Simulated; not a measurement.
LiBr (rock salt, Fm-3m), DFT-PBEsol with PAW potentials, all energies at zero smearing, with the estimated change up to a 700 eV cutoff added, with one set of potentials and settings (totals compare only within such a set). Cell of 2 atoms (1 Li, 1 Br): -2942.589 eV.

```csv
element,reference phase,E (eV/atom)
Li,"Fm-3m, 1 atoms in the cell",-203.0014
Br,"Cmce, 4 atoms in the cell",-2736.4737
```

Formation energy per atom, worked out: (-2942.589 − 1×(-203.0014) − 1×(-2736.4737))/2 = -1.557 eV/atom (-150 kJ per mol of atoms), at 0 K, without zero-point energy or fitted corrections.

Measured, for comparison: ΔH_f (eV/atom) -1.82 [room temperature; 298 K; as given in Amanda Wang, Ryan Kingsbury, Matthew McDermott et al., Scientific Reports (2021), doi:10.1038/s41598-021-94550-5] against -1.56. The calculation is for a static lattice.

The cell was relaxed with PBEsol under the symmetry of its start. The references are the lowest solids computed at this level, not always the standard phases.

Potentials: the later of the program's two PAW sets.
